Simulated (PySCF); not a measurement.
# B3LYP/def2-TZVPP run of [NH4]+ (ammonium)

What is the vertical ionisation energy of [NH4]+ (ammonium) at B3LYP/def2-TZVPP? Input form: a Python script.

The results are computed with PySCF 2.14.0.

5 further runs of the same task are left out: 1 that didn't finish, 4 set aside as unsound or not needed. Runs told in other sessions of the task aren't counted.

## 1. The molecule

The species is [NH4]+ (5 atoms), meant as a singlet with charge +1. SMILES: `[NH4+]`. Geometry: relaxed at GFN2-xTB.

Bond lengths: N1–H2 1.030 Å, N1–H3 1.029 Å, N1–H4 1.030 Å, N1–H5 1.030 Å. Angles: H2–N1–H3 109.5°, H2–N1–H4 109.4°, H2–N1–H5 109.5°, H3–N1–H4 109.5°, H3–N1–H5 109.4°, H4–N1–H5 109.5°.

## 2. The energy at B3LYP/def2-TZVPP

Input file input.py:

```python
from pyscf import gto, dft

mol = gto.Mole()
mol.atom = [
    ('N', (0.000080, 0.000050, -0.000010)),
    ('H', (0.455870, -0.450720, 0.805650)),
    ('H', (-0.977900, 0.217540, 0.236550)),
    ('H', (0.024080, -0.637350, -0.808220)),
    ('H', (0.497880, 0.870480, -0.233970)),
]
mol.charge = 1
mol.basis = 'def2-tzvpp'
mol.verbose = 4
mol.max_memory = 1860
mol.build()

calc0 = dft.RKS(mol, xc='b3lyp')
calc0.grids.level = 5
calc0.conv_tol = 1e-10
calc0.kernel()
if not calc0.converged:
    calc0 = calc0.newton().run(calc0.mo_coeff, calc0.mo_occ)

e_tot = calc0.e_tot
print('E(%s) = %.9f' % ('B3LYP', e_tot))
```

Launch:

```
$ OMP_NUM_THREADS=1 python input.py
```

Log:

```text
PySCF version 2.14.0

[INPUT] num. atoms = 5
[INPUT] num. electrons = 10
[INPUT] charge = 1
[INPUT] spin (= nelec alpha-beta = 2S) = 0
[INPUT] symmetry False subgroup None
[INPUT] Mole.unit = angstrom
[INPUT] Symbol           X                Y                Z      unit          X                Y                Z       unit  Magmom
[INPUT]  1 N      0.000080000000   0.000050000000  -0.000010000000 AA    0.000151178090   0.000094486306  -0.000018897261 Bohr   0.0
[INPUT]  2 H      0.455870000000  -0.450720000000   0.805650000000 AA    0.861469448405  -0.851737358864   1.522457852256 Bohr   0.0
[INPUT]  3 H     -0.977900000000   0.217540000000   0.236550000000 AA   -1.847963177212   0.411091021138   0.447014714766 Bohr   0.0
[INPUT]  4 H      0.024080000000  -0.637350000000  -0.808220000000 AA    0.045504605080  -1.204416945492  -1.527314448396 Bohr   0.0
[INPUT]  5 H      0.497880000000   0.870480000000  -0.233970000000 AA    0.940856842898   1.644968796911  -0.442139221364 Bohr   0.0

nuclear repulsion = 16.2800316866987
number of shells = 35
number of NR pGTOs = 110
number of NR cGTOs = 87
basis = def2-tzvpp
ecp = {}

******** <class 'pyscf.dft.rks.RKS'> ********
method = RKS
initial guess = minao
damping factor = 0
level_shift factor = 0
DIIS = <class 'pyscf.scf.diis.CDIIS'>
diis_start_cycle = 1
diis_space = 8
diis_damp = 0
SCF conv_tol = 1e-10
SCF conv_tol_grad = None
SCF max_cycles = 50
direct_scf = True
direct_scf_tol = 1e-13
XC library pyscf.dft.libxc version 7.0.0
    S. Lehtola, C. Steigemann, M. J.T. Oliveira, and M. A.L. Marques.,  SoftwareX 7, 1–5 (2018)
XC functionals = b3lyp
    P. J. Stephens, F. J. Devlin, C. F. Chabalowski, and M. J. Frisch.,  J. Phys. Chem. 98, 11623 (1994)
radial grids:
    Treutler-Ahlrichs [JCP 102, 346 (1995); DOI:10.1063/1.469408] (M4) radial grids

becke partition: Becke, JCP 88, 2547 (1988); DOI:10.1063/1.454033
pruning grids: <function nwchem_prune>
grids dens level: 5
symmetrized grids: False
atomic radii adjust function: <function treutler_atomic_radii_adjust>
small_rho_cutoff = 0
Set gradient conv threshold to 1e-05
Initial guess from minao.
tot grids = 136280
init E= -57.145694731731
  HOMO = -0.528916966272951  LUMO = -0.0208565538777208  gap/eV = 13.82503
cycle= 1 E= -56.9226922314574  delta_E= 0.223  |g|= 0.12  |ddm|= 1.25
  HOMO = -0.831089371942726  LUMO = -0.238813157881651  gap/eV = 16.11666
cycle= 2 E= -56.926938371657  delta_E= -0.00425  |g|= 0.0261  |ddm|= 0.159
  HOMO = -0.82809268559226  LUMO = -0.235471099954765  gap/eV = 16.12605
cycle= 3 E= -56.9269474808157  delta_E= -9.11e-06  |g|= 0.0218  |ddm|= 0.0175
  HOMO = -0.823545232647558  LUMO = -0.233896116797702  gap/eV = 16.04517
cycle= 4 E= -56.9270357793251  delta_E= -8.83e-05  |g|= 0.00224  |ddm|= 0.00971
  HOMO = -0.823946615503331  LUMO = -0.23398118341305  gap/eV = 16.05378
cycle= 5 E= -56.9270367554838  delta_E= -9.76e-07  |g|= 6.65e-05  |ddm|= 0.000911
  HOMO = -0.823926306645262  LUMO = -0.233971116311459  gap/eV = 16.05350
cycle= 6 E= -56.9270367563987  delta_E= -9.15e-10  |g|= 1.19e-06  |ddm|= 4.57e-05
  HOMO = -0.823926634466971  LUMO = -0.233971271221712  gap/eV = 16.05350
cycle= 7 E= -56.9270367563993  delta_E= -5.97e-13  |g|= 1.36e-07  |ddm|= 6.55e-07
  HOMO = -0.823926650520568  LUMO = -0.233971281257219  gap/eV = 16.05350
Extra cycle  E= -56.927036756399  delta_E= 3.27e-13  |g|= 9.28e-08  |ddm|= 1.09e-07
converged SCF energy = -56.927036756399
E(B3LYP) = -56.927036756
```

Run time: 5.1 s. Hardware: 1 thread of Arm Neoverse V2, shared host; peak memory 0.4 GiB.

## 3. Doublet [NH4]2+

Input file input.py:

```python
from pyscf import gto, dft

system = gto.Mole()
system.atom = [
    ('N', (0.000080, 0.000050, -0.000010)),
    ('H', (0.455870, -0.450720, 0.805650)),
    ('H', (-0.977900, 0.217540, 0.236550)),
    ('H', (0.024080, -0.637350, -0.808220)),
    ('H', (0.497880, 0.870480, -0.233970)),
]
system.charge = 2
system.spin = 1
system.basis = 'def2-tzvpp'
system.verbose = 3
system.max_memory = 1860
system.build()

ks = dft.UKS(system)
ks.xc = 'b3lyp'
ks.conv_tol = 1e-10
ks.grids.level = 5
ks.kernel()
if not ks.converged:
    ks = ks.newton().run(ks.mo_coeff, ks.mo_occ)

e_tot = ks.e_tot
print('E = %.10f Eh' % e_tot)
```

Launch:

```
$ OMP_NUM_THREADS=1 python input.py
```

Log:

```text
converged SCF energy = -55.9548915787718  <S^2> = 0.75189602  2S+1 = 2.0018951
E = -55.9548915788 Eh
```

It took 16 s on 1 thread of Arm Neoverse V2, shared host; peak memory 0.42 GiB.

## 4. Outcome

At B3LYP/def2-TZVPP:

| quantity | value |
| --- | --- |
| singlet [NH4]+: total energy | -56.92704 Eh |
| singlet [NH4]+: HOMO energy | -22.42 eV |
| singlet [NH4]+: LUMO energy | -6.37 eV |
| singlet [NH4]+: HOMO–LUMO gap | 16.05 eV |
| doublet [NH4]2+: total energy | -55.95489 Eh |
| doublet [NH4]2+: HOMO energy (highest over α and β) | -33.75 eV |
| doublet [NH4]2+: LUMO energy (lowest over α and β) | -30.49 eV |
| doublet [NH4]2+: ⟨S²⟩ | 0.752 |
| vertical ionisation energy (to the doublet dication) | 26.453 eV |

The vertical ionisation energy comes to 26.45 eV (610 kcal/mol). −ε(HOMO) before ionisation, 22.42 eV, is 4.03 eV below this ionisation energy. Mulliken charges (singlet [NH4]+) run from -0.04 on N1 to +0.26 on H2. Mulliken charges (doublet [NH4]2+) run from +0.27 on N1 to +0.43 on H2; they depend strongly on the basis.
